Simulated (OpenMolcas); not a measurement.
**HNC (SMILES [C-]#[NH+]): M06-L/aug-cc-pVTZ**

Wanted: energy and gradient of HNC. 

Program for the calculation: OpenMolcas 26.06.

**The experiment to reproduce.**

NIST CCCBDB quotes, for the gas: dipole moment 3.05 D.

The runs below are set against these values where they give the same quantity.

## (1) The molecule

HNC: 3 atoms, total charge 0, spin state singlet. SMILES: `[C-]#[NH+]`. The coordinates come from a PBE0-D4/def2-TZVP relaxation.

Bond lengths: C1–N2 1.163 Å, N2–H3 0.997 Å. Angles: C1–N2–H3 180.0°.

## (2) Energy and gradient at M06-L/aug-cc-pVTZ

geom.xyz

```xyz
3

C     -0.623470     0.883520    -0.241540
N      0.031410    -0.044070     0.012200
H      0.592060    -0.839450     0.229340
```

run.inp

```
* CHN Kohn-Sham DFT

&GATEWAY
 BasLib=$CurrDir
 Coord=geom.xyz
 Basis=aug-cc-pVTZ
 Group=NoSym

&SEWARD
 GridInput
 Grid=UltraFine
 End of Grid

&SCF
 KSDFT=M06L
 Thresholds=1e-10 1e-07 1e-07 1e-05
 PrOrbitals=0

&ALASKA
```

The basis set aug-cc-pVTZ is read from a file made from the Basis Set Exchange's data (not shown).

Command:

```console
$ export MOLCAS_MEM=1860
$ pymolcas run.inp > run.log
```

Standard output:

```text
--- Start Module: gateway ---
[...]
--- Stop Module: gateway /rc=_RC_ALL_IS_WELL_ ---
[...]
      Basis functions          115
[...]
--- Start Module: scf ---
[...]
       Convergence after  22 Iterations
[...]
::    Total KS-DFT energy                             -93.4204123355
[...]
      Total spin, S                                     0.0000000000
[...]
      Total electronic charge=   14.000000
      Total            charge=   -0.000000
[...]
      Dipole Moment (debye):
      Origin of the operator (angstrom)=   -0.2386    0.3383   -0.0924
                   X=  1.7271E+00               Y= -2.4487E+00               Z=  6.6900E-01           Total=  3.0703E+00
      Quadrupole Moment (debye*angstrom):
[...]
--- Stop Module: scf /rc=_RC_ALL_IS_WELL_ ---
[...]
--- Start Module: alaska ---
[...]
 *              Molecular gradients               *
 **************************************************
  Irreducible representation: a
 ------------------------------------------------------------------------------------------
                              X                       Y                       Z
 ------------------------------------------------------------------------------------------
  C1                5.50863136426560E-03   -7.82065997861459E-03    2.13308972903370E-03
  N2               -6.39206883088139E-03    9.09496892734740E-03   -2.47375190560617E-03
  H3                8.83437466631776E-04   -1.27430894873504E-03    3.40662176583462E-04
 ------------------------------------------------------------------------------------------
--- Stop Module: alaska /rc=_RC_ALL_IS_WELL_ ---
[...]
```

It took 65 s on 1 thread of Arm Neoverse V1, shared host; peak memory 0.7 GiB.

## (3) Outcome

At M06-L/aug-cc-pVTZ:

| quantity | value |
| --- | --- |
| total energy | -93.42041 Eh |
| dipole moment | 3.07 D |
| HOMO energy | -7.84 eV |
| LUMO energy | -0.50 eV |
| HOMO–LUMO gap | 7.34 eV |
| largest force on an atom | 0.586 eV/Å |

**Reading.** The largest force is 0.59 eV/Å: the shape isn't a stationary point for this species at this level. Experiment gives 3.05 D for the dipole moment (NIST CCCBDB), so the computed value is 0.02 D (0.7 %) too high.
